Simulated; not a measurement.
With the unnamed program at the PBEsol level (PAW), In2O3 in the corundum structure (R-3c) relaxes to a = 5.512 Å, c = 14.537 Å. Its formation energy from the elements is -1.59 eV/atom, with no fitted shifts.

It is gapped at this level: 1.11 eV (indirect). HSE06 on the same cell gives 2.73 eV. Gap from PBEsol with spin–orbit coupling: 1.11 eV. The electron mass is 0.15 mₑ (isotropic).

An equation-of-state fit gives a bulk modulus of 1610 kbar. The relaxed-ion elastic constants in GPa are C11 = 282, C12 = 150, C13 = 113, C14 = 7.5, C33 = 209, C44 = 60.5. The elastic constants imply a Debye temperature near 422 K. Perturbation theory gives ε∞ = 5.24 (xx = yy), 4.98 (zz). Born charges are In +3.36, O -2.24 e.

Measured, for comparison: gap (eV) 3.02 [optical gap; temperature not stated; as given in Jiangang He, Cesare Franchini, Journal of Physics Condensed Matter (2017), arXiv:1706.08159] against 1.11 (1.11 with spin–orbit coupling); HSE06 2.73. The calculation is for a static lattice.

The workflow started from a Materials Project entry (that database holds measured and hypothetical structures alike); the Crystallography Open Database files this formula in space group No. 167, but the cells were not matched. It is not the phase usual at ambient conditions (space group No. 206). The cell was relaxed with PBEsol under the symmetry of its start; whether a distortion lowers the energy is not shown. The references are the lowest solids computed at this level, not always the standard phases (solids in place of the gases). Scalar-relativistic: spin–orbit coupling is off unless named, which matters more the heavier the elements.

Potentials: the later of the program's two PAW sets.
